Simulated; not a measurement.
**fcc Au: properties by level of theory**

Reference values: lattice constant a 4.062 Å (measured, static lattice: zero-point anharmonic expansion removed; as tabulated in Mejia-Rodriguez and Trickey (2018), arXiv:1807.09216); bulk modulus 182 GPa (measured, 0 K value with the zero-point phonon effect removed, our sources range from 175 to 182; as tabulated in Mejia-Rodriguez and Trickey (2018), arXiv:1807.09216).

```tsv
level (code)	equilibrium lattice constant a (Å)	bulk modulus B0 (GPa)
LDA	4.047	194
PBEsol	___	___
PBEsol-D3(BJ)	___	199
r²SCAN	___	154
r²SCAN+SOC	4.111	161
```

Problem. Complete the blanks.

Solution. 
- PBEsol, equilibrium lattice constant a (Å): 4.083
- PBEsol, bulk modulus B0 (GPa): 174
- PBEsol-D3(BJ), equilibrium lattice constant a (Å): 4.037
- r²SCAN, equilibrium lattice constant a (Å): 4.125

Differences from the reference values (errors of the level alone only where the reference is corrected to a static lattice):

```tsv
level	lattice constant a (%)	bulk modulus (%)
LDA	-0.37	+6.6
PBEsol	+0.52	-4.4
PBEsol-D3(BJ)	-0.62	+9.3
r²SCAN	+1.55	-15.4
r²SCAN+SOC	+1.21	-11.5
```

Nearest: lattice constant a, LDA or PBEsol; bulk modulus, PBEsol.

The program's density-functional and Hartree–Fock values are scalar-relativistic unless marked +SOC, with PAW data made under PBE.

Differences are worked out from the printed values.
